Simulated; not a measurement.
# AlNH₃ (doublet): PBE, r2SCAN, B97M-V, PBE0, B3LYP, wB97M-V, B2PLYP, RPA-PBE over vertical spin and charge gaps, cc-pVTZ

How well do these functionals follow the top wave-function level for AlNH₃ (doublet) over vertical spin and charge gaps?

Computed with an electronic-structure code, Gaussian basis. Level: cc-pVTZ, all electrons in the functionals, frozen cores in the correlation of double hybrids and RPA.

The runs, in order: PBE, r2SCAN, B97M-V, PBE0, B3LYP, wB97M-V, B2PLYP, RPA-PBE, at charge 0, doublet; charge 0, quartet; charge 1, singlet; charge 1, triplet (not every functional at every point).

6 further runs of the same task are left out: 4 for a known fault of the program, 2 set aside as unsound or not needed.

## 1. What is computed

The geometry is a PBE0/def2-TZVP stationary point (not a proven minimum).

5 atoms, charge 0, spin multiplicity 2.

Atoms are counted from 1 here; the program's logs count them from 0.

Bond lengths: Al1–N2 1.774 Å, Al1–H3 1.604 Å, N2–H4 1.009 Å, N2–H5 1.007 Å. Angles: N2–Al1–H3 115.8°, Al1–N2–H4 124.4°, Al1–N2–H5 125.4°, H4–N2–H5 110.2°.

As a file:

```xyz
5

Al    0.0000   -0.1040    0.6488
N     0.0000    0.0875   -1.1147
H     0.0000    1.2565    1.4988
H     0.0000    0.9771   -1.5913
H     0.0000   -0.6657   -1.7833
```

No dispersion term is added; B97M-V, wB97M-V hold VV10 nonlocal correlation. B3LYP takes the VWN-RPA correlation.

The geometry shown and the zero of energy belong to the point charge 0, doublet. The yardstick, UCCSDT(Q), and other wave-function levels (R restricted, U unrestricted, valence and pair active spaces) come from earlier runs.

## 2. PBE, charge 0, doublet

Input file in.yaml:

```yaml
crystal:
  periodic: [false, false, false]
  atoms:
    - {symbol: Al, position_ang: [0.000000, -0.104009, 0.648758]}
    - {symbol: N, position_ang: [0.000000, 0.087527, -1.114734]}
    - {symbol: H, position_ang: [0.000000, 1.256470, 1.498750]}
    - {symbol: H, position_ang: [0.000000, 0.977077, -1.591329]}
    - {symbol: H, position_ang: [0.000000, -0.665655, -1.783277]}
basis:
  gaussian: {orbitals: cc-pVTZ}
magnetization: {spin_polarized: true, initial_magnetization: 1}
hamiltonian: {xc: {name: PBE}}
output: {orbitals: {seedname: orbitals}}
```

Started as:

```sh
> dft run in.yaml --threads 2 --pin off --events-out ev --progress --plain --max-ram 15360MiB --backend cuda --devices 0, --max-vram 18GiB
```

What it wrote (excerpt; [...] marks lines left out):

```text
Functional definition: PBE
  name "PBE"
  cite "Perdew, Burke & Ernzerhof, Phys. Rev. Lett. 77, 3865 (1996) doi:10.1103/PhysRevLett.77.3865"
  parent pbe
[...]
628 factors; their error is unknown
[...]
mean field -8130.49120356 eV, -298.7900406860 hartree, gradient 4.6e-6 eV, S^2 0.752708; 0 other end points of the search recorded, 0 dependent functions left out
reference -8130.49124070 eV, -298.7900420509 hartree; 12, 11 occupied and 94, 95 virtual orbitals, 628 factors
Total energy: -8130.49124070 eV, -298.7900420509 hartree
```

It took 1.4 s on 1 × H100 (card shared with other runs) with 2 threads of AMD EPYC 7R13, shared host; peak host memory 0.77 GiB.

From the report: ⟨S²⟩ of the determinant 0.753 (pure doublet: 0.75).

## 3. PBE, charge 0, quartet

Edit in.yaml of step 2 so:

```diff
@@ -10,3 +10,3 @@
   gaussian: {orbitals: cc-pVTZ}
-magnetization: {spin_polarized: true, initial_magnetization: 1}
+magnetization: {spin_polarized: true, initial_magnetization: 3}
 hamiltonian: {xc: {name: PBE}}
```

Launched as before.

What it wrote (excerpt; [...] marks lines left out):

```text
Functional definition: PBE
  name "PBE"
  cite "Perdew, Burke & Ernzerhof, Phys. Rev. Lett. 77, 3865 (1996) doi:10.1103/PhysRevLett.77.3865"
  parent pbe
[...]
628 factors; their error is unknown
[...]
mean field -8125.56016693 eV, -298.6088284323 hartree, gradient 1.3e-5 eV, S^2 3.753013; 15 other end points of the search recorded, 0 dependent functions left out
reference -8125.56020805 eV, -298.6088299432 hartree; 13, 10 occupied and 93, 96 virtual orbitals, 628 factors
Total energy: -8125.56020805 eV, -298.6088299432 hartree
```

Wall time 4 s (1 × H100 (card shared with other runs) with 2 threads of AMD EPYC 7R13, shared host); peak host memory 0.78 GiB.

From the report: ⟨S²⟩ of the determinant 3.753 (pure quartet: 3.75).

From charge 0, doublet: +4.931 eV.

## 4. PBE, charge 1, singlet

Edit in.yaml of step 3 so:

```diff
@@ -10,3 +10,3 @@
   gaussian: {orbitals: cc-pVTZ}
-magnetization: {spin_polarized: true, initial_magnetization: 3}
+total_charge: 1
 hamiltonian: {xc: {name: PBE}}
```

Started as:

```sh
> dft run in.yaml --threads 1 --pin off --events-out ev --progress --plain --max-ram 2560MiB --backend cpu
```

What it wrote (excerpt; [...] marks lines left out):

```text
Functional definition: PBE
  name "PBE"
  cite "Perdew, Burke & Ernzerhof, Phys. Rev. Lett. 77, 3865 (1996) doi:10.1103/PhysRevLett.77.3865"
  parent pbe
[...]
628 factors; their error is unknown
[...]
mean field -8122.77536771 eV, -298.5064889484 hartree, gradient 3.1e-5 eV, S^2 0.000000; 3 other end points of the search recorded, 0 dependent functions left out
reference -8122.77540755 eV, -298.5064904126 hartree; 11, 11 occupied and 95, 95 virtual orbitals, 628 factors
Total energy: -8122.77540755 eV, -298.5064904126 hartree
```

It took 2.1 s on 1 thread of AMD EPYC 7R13, shared host.

From charge 0, doublet: +7.716 eV.

## 5. PBE, charge 1, triplet

Edit in.yaml of step 4 so:

```diff
@@ -11,2 +11,3 @@
 total_charge: 1
+magnetization: {spin_polarized: true, initial_magnetization: 2}
 hamiltonian: {xc: {name: PBE}}
```

Started as:

```sh
> dft run in.yaml --threads 2 --pin off --events-out ev --progress --plain --max-ram 15360MiB --backend cuda --devices 0, --max-vram 18GiB
```

What it wrote (excerpt; [...] marks lines left out):

```text
Functional definition: PBE
  name "PBE"
  cite "Perdew, Burke & Ernzerhof, Phys. Rev. Lett. 77, 3865 (1996) doi:10.1103/PhysRevLett.77.3865"
  parent pbe
[...]
628 factors; their error is unknown
[...]
mean field -8120.47855673 eV, -298.4220827017 hartree, gradient 1.4e-5 eV, S^2 2.004549; 12 other end points of the search recorded, 0 dependent functions left out
reference -8120.47859673 eV, -298.4220841716 hartree; 12, 10 occupied and 94, 96 virtual orbitals, 628 factors
Total energy: -8120.47859673 eV, -298.4220841716 hartree
```

It took 3.1 s on 1 × H100 (card shared with other runs) with 2 threads of AMD EPYC 7R13, shared host; peak host memory 0.78 GiB.

From the report: ⟨S²⟩ of the determinant 2.005 (pure triplet: 2.00).

From charge 0, doublet: +10.013 eV.

## 6. r2SCAN, charge 0, doublet

Edit in.yaml of step 5 so:

```diff
@@ -10,5 +10,3 @@
   gaussian: {orbitals: cc-pVTZ}
-total_charge: 1
-magnetization: {spin_polarized: true, initial_magnetization: 2}
-hamiltonian: {xc: {name: PBE}}
-output: {orbitals: {seedname: orbitals}}
+magnetization: {spin_polarized: true, initial_magnetization: 1}
+hamiltonian: {xc: {name: r2SCAN}}
```

Launched as before.

What it wrote (excerpt; [...] marks lines left out):

```text
Functional definition: r2SCAN
  name "r2SCAN"
  cite "Furness, Kaplan, Ning, Perdew & Sun, J. Phys. Chem. Lett. 11, 8208 (2020) doi:10.1021/acs.jpclett.0c02405"
  cite "Furness, Kaplan, Ning, Perdew & Sun, J. Phys. Chem. Lett. 11, 9248 (2020) doi:10.1021/acs.jpclett.0c03077"
  parent r2scan
[...]
628 factors; their error is unknown
[...]
mean field -8134.62516730 eV, -298.9419610511 hartree, gradient 4.2e-5 eV, S^2 0.754543; 0 other end points of the search recorded, 0 dependent functions left out
reference -8134.62518314 eV, -298.9419616333 hartree; 12, 11 occupied and 94, 95 virtual orbitals, 628 factors
Total energy: -8134.62518314 eV, -298.9419616333 hartree
```

Wall time 2.4 s (1 × H100 (card shared with other runs) with 2 threads of AMD EPYC 7R13, shared host); peak host memory 0.79 GiB.

From the report: ⟨S²⟩ of the determinant 0.755 (pure doublet: 0.75).

## 7. r2SCAN, charge 0, quartet

Edit in.yaml of step 6 so:

```diff
@@ -10,3 +10,3 @@
   gaussian: {orbitals: cc-pVTZ}
-magnetization: {spin_polarized: true, initial_magnetization: 1}
+magnetization: {spin_polarized: true, initial_magnetization: 3}
 hamiltonian: {xc: {name: r2SCAN}}
```

The command is unchanged.

What it wrote (excerpt; [...] marks lines left out):

```text
Functional definition: r2SCAN
  name "r2SCAN"
  cite "Furness, Kaplan, Ning, Perdew & Sun, J. Phys. Chem. Lett. 11, 8208 (2020) doi:10.1021/acs.jpclett.0c02405"
  cite "Furness, Kaplan, Ning, Perdew & Sun, J. Phys. Chem. Lett. 11, 9248 (2020) doi:10.1021/acs.jpclett.0c03077"
  parent r2scan
[...]
628 factors; their error is unknown
[...]
mean field -8129.84450589 eV, -298.7662749850 hartree, gradient 9.8e-6 eV, S^2 3.757682; 10 other end points of the search recorded, 0 dependent functions left out
reference -8129.84452127 eV, -298.7662755501 hartree; 13, 10 occupied and 93, 96 virtual orbitals, 628 factors
Total energy: -8129.84452127 eV, -298.7662755501 hartree
```

Wall time 4.5 s (1 × H100 (card shared with other runs) with 2 threads of AMD EPYC 7R13, shared host); peak host memory 0.81 GiB.

From the report: ⟨S²⟩ of the determinant 3.758 (pure quartet: 3.75).

From charge 0, doublet: +4.781 eV.

## 8. r2SCAN, charge 1, singlet

Edit in.yaml of step 7 so:

```diff
@@ -10,3 +10,3 @@
   gaussian: {orbitals: cc-pVTZ}
-magnetization: {spin_polarized: true, initial_magnetization: 3}
+total_charge: 1
 hamiltonian: {xc: {name: r2SCAN}}
```

Started as:

```sh
> dft run in.yaml --threads 1 --pin off --events-out ev --progress --plain --max-ram 2560MiB --backend cpu
```

What it wrote (excerpt; [...] marks lines left out):

```text
Functional definition: r2SCAN
  name "r2SCAN"
  cite "Furness, Kaplan, Ning, Perdew & Sun, J. Phys. Chem. Lett. 11, 8208 (2020) doi:10.1021/acs.jpclett.0c02405"
  cite "Furness, Kaplan, Ning, Perdew & Sun, J. Phys. Chem. Lett. 11, 9248 (2020) doi:10.1021/acs.jpclett.0c03077"
  parent r2scan
[...]
628 factors; their error is unknown
[...]
mean field -8126.75736436 eV, -298.6528246264 hartree, gradient 3.1e-5 eV, S^2 0.000000; 0 other end points of the search recorded, 0 dependent functions left out
reference -8126.75737687 eV, -298.6528250858 hartree; 11, 11 occupied and 95, 95 virtual orbitals, 628 factors
Total energy: -8126.75737687 eV, -298.6528250858 hartree
```

Wall time 1.7 s (1 thread of AMD EPYC 7R13, shared host).

From charge 0, doublet: +7.868 eV.

## 9. r2SCAN, charge 1, triplet

Edit in.yaml of step 8 so:

```diff
@@ -11,2 +11,3 @@
 total_charge: 1
+magnetization: {spin_polarized: true, initial_magnetization: 2}
 hamiltonian: {xc: {name: r2SCAN}}
```

Started as:

```sh
> dft run in.yaml --threads 2 --pin off --events-out ev --progress --plain --max-ram 15360MiB --backend cuda --devices 0, --max-vram 18GiB
```

What it wrote (excerpt; [...] marks lines left out):

```text
Functional definition: r2SCAN
  name "r2SCAN"
  cite "Furness, Kaplan, Ning, Perdew & Sun, J. Phys. Chem. Lett. 11, 8208 (2020) doi:10.1021/acs.jpclett.0c02405"
  cite "Furness, Kaplan, Ning, Perdew & Sun, J. Phys. Chem. Lett. 11, 9248 (2020) doi:10.1021/acs.jpclett.0c03077"
  parent r2scan
[...]
628 factors; their error is unknown
[...]
mean field -8124.75682513 eV, -298.5793061655 hartree, gradient 1.9e-5 eV, S^2 2.007249; 4 other end points of the search recorded, 0 dependent functions left out
reference -8124.75684070 eV, -298.5793067376 hartree; 12, 10 occupied and 94, 96 virtual orbitals, 628 factors
Total energy: -8124.75684070 eV, -298.5793067376 hartree
```

It took 2.5 s on 1 × H100 (card shared with other runs) with 2 threads of AMD EPYC 7R13, shared host; peak host memory 0.8 GiB.

From the report: ⟨S²⟩ of the determinant 2.007 (pure triplet: 2.00).

From charge 0, doublet: +9.868 eV.

## 10. B97M-V, charge 0, doublet

Edit in.yaml of step 9 so:

```diff
@@ -10,4 +10,3 @@
   gaussian: {orbitals: cc-pVTZ}
-total_charge: 1
-magnetization: {spin_polarized: true, initial_magnetization: 2}
-hamiltonian: {xc: {name: r2SCAN}}
+magnetization: {spin_polarized: true, initial_magnetization: 1}
+hamiltonian: {xc: {name: B97M-V}}
```

Same command.

What it wrote (excerpt; [...] marks lines left out):

```text
Functional definition: B97M-V
  name "B97M-V"
  cite "Mardirossian & Head-Gordon, J. Chem. Phys. 142, 074111 (2015) doi:10.1063/1.4907719"
  cite "Becke, J. Chem. Phys. 107, 8554 (1997) doi:10.1063/1.475007"
  cite "Vydrov & Van Voorhis, J. Chem. Phys. 133, 244103 (2010) doi:10.1063/1.3521275"
  # Of w^i u^j: cxij and so on, Table III.
[...]
  gx(w, u) = cx00 + cx01*u + cx02*u^2 + (cx10 + cx11*u)*w
[...]
  gos(w, u) = cos00 + cos01*u + cos03*u^3 + cos10*w + cos32*w^3*u^2
[...]
      + integral(e_c_pw_mod_opposite_spin*gos(b97_w_opposite, b97_u_opposite)) + vv10(b, c)
628 factors; their error is unknown
[...]
mean field -8134.31992046 eV, -298.9307434367 hartree, gradient 6.4e-5 eV, S^2 0.752325; 0 other end points of the search recorded, 0 dependent functions left out
reference -8134.31997675 eV, -298.9307455054 hartree; 12, 11 occupied and 94, 95 virtual orbitals, 628 factors
Total energy: -8134.31997675 eV, -298.9307455054 hartree
```

Run time: 1.7 s. Hardware: 1 × H100 (card shared with other runs) with 2 threads of AMD EPYC 7R13, shared host; peak host memory 0.84 GiB.

From the report: ⟨S²⟩ of the determinant 0.752 (pure doublet: 0.75).

## 11. B97M-V, charge 0, quartet

Edit in.yaml of step 10 so:

```diff
@@ -10,3 +10,3 @@
   gaussian: {orbitals: cc-pVTZ}
-magnetization: {spin_polarized: true, initial_magnetization: 1}
+magnetization: {spin_polarized: true, initial_magnetization: 3}
 hamiltonian: {xc: {name: B97M-V}}
```

Launched as before.

What it wrote (excerpt; [...] marks lines left out):

```text
Functional definition: B97M-V
  name "B97M-V"
  cite "Mardirossian & Head-Gordon, J. Chem. Phys. 142, 074111 (2015) doi:10.1063/1.4907719"
  cite "Becke, J. Chem. Phys. 107, 8554 (1997) doi:10.1063/1.475007"
  cite "Vydrov & Van Voorhis, J. Chem. Phys. 133, 244103 (2010) doi:10.1063/1.3521275"
  # Of w^i u^j: cxij and so on, Table III.
[...]
  gx(w, u) = cx00 + cx01*u + cx02*u^2 + (cx10 + cx11*u)*w
[...]
  gos(w, u) = cos00 + cos01*u + cos03*u^3 + cos10*w + cos32*w^3*u^2
[...]
      + integral(e_c_pw_mod_opposite_spin*gos(b97_w_opposite, b97_u_opposite)) + vv10(b, c)
628 factors; their error is unknown
[...]
mean field -8129.30499551 eV, -298.7464483440 hartree, gradient 1.7e-6 eV, S^2 3.756325; 11 other end points of the search recorded, 0 dependent functions left out
reference -8129.30505155 eV, -298.7464504035 hartree; 13, 10 occupied and 93, 96 virtual orbitals, 628 factors
Total energy: -8129.30505155 eV, -298.7464504035 hartree
```

It took 6.5 s on 1 × H100 (card shared with other runs) with 2 threads of AMD EPYC 7R13, shared host; peak host memory 0.85 GiB.

From the report: ⟨S²⟩ of the determinant 3.756 (pure quartet: 3.75).

From charge 0, doublet: +5.015 eV.

## 12. PBE0, charge 0, doublet

Edit in.yaml of step 11 so:

```diff
@@ -10,3 +10,4 @@
   gaussian: {orbitals: cc-pVTZ}
-magnetization: {spin_polarized: true, initial_magnetization: 3}
-hamiltonian: {xc: {name: B97M-V}}
+magnetization: {spin_polarized: true, initial_magnetization: 1}
+hamiltonian: {xc: {name: PBE0}}
+output: {orbitals: {seedname: orbitals}}
```

The command is unchanged.

What it wrote (excerpt; [...] marks lines left out):

```text
Functional definition: PBE0
  name "PBE0"
  cite "Adamo & Barone, J. Chem. Phys. 110, 6158 (1999) doi:10.1063/1.478522"
  cite "Perdew, Burke & Ernzerhof, Phys. Rev. Lett. 77, 3865 (1996) doi:10.1103/PhysRevLett.77.3865"
  parent pbe
[...]
643 factors; their error is unknown
[...]
mean field -8131.25336854 eV, -298.8180497324 hartree, gradient 6.0e-5 eV, S^2 0.752932; 0 other end points of the search recorded, 0 dependent functions left out
reference -8131.25339710 eV, -298.8180507820 hartree; 12, 11 occupied and 94, 95 virtual orbitals, 643 factors
Total energy: -8131.25339710 eV, -298.8180507820 hartree
```

Run time: 2.4 s. Hardware: 1 × H100 (card shared with other runs) with 2 threads of AMD EPYC 7R13, shared host; peak host memory 0.79 GiB.

From the report: ⟨S²⟩ of the determinant 0.753 (pure doublet: 0.75).

Orbitals, density, ELF and potential are computed afterwards from the orbital file.

Frontier orbitals at PBE0/cc-pVTZ (alpha spin), with the share of their density that lies nearest to each atom:

```
orbital  energy (eV)                     lies on
   HOMO        -5.48           Al1 75 %; H3 16 %
   LUMO        -1.00  Al1 68 %; H3 18 %; N2 10 %
```

ELF in a plane through or near 5 of the atoms.

Ten even steps from '0' (0.00) to '9' (1.00):
```
0000000000000023443100000000
0000000000001378998741000000
0000000000002599999972000000
0000000000001599999984100000
0000000000001389999984100000
0000000121100144457863100000
0000001466421110211542100000
0000003899865615772465320000
0000014899977814471798751000
0000002789842851214999995000
0000001356623662048999996100
0000000015898631389999997100
0000000017999610279999995000
0000000037999600169999971000
0000000026898400037999740000
0000000002443100001332000000
0000000000010000000000000000
0000000000000000000000000000
0000000000000000000000000000
0000000000000000000000000000
```
The map spans 9.5 Å across and 7.1 Å up, centred on the molecule. Atoms in the plane (x, y in Å): Al1 (0.9, 0.7), N2 (-0.7, 0.0), H3 (2.2, -0.3), H4 (-0.9, -1.0), H5 (-1.5, 0.5).

On the surface of density 0.002 e/bohr³ the electrostatic potential runs from -0.63 V near N2 to 1.73 V near Al1.

The spin density lies nearest to Al1 77 %; H3 15 %.

[end of part 1 of 3]
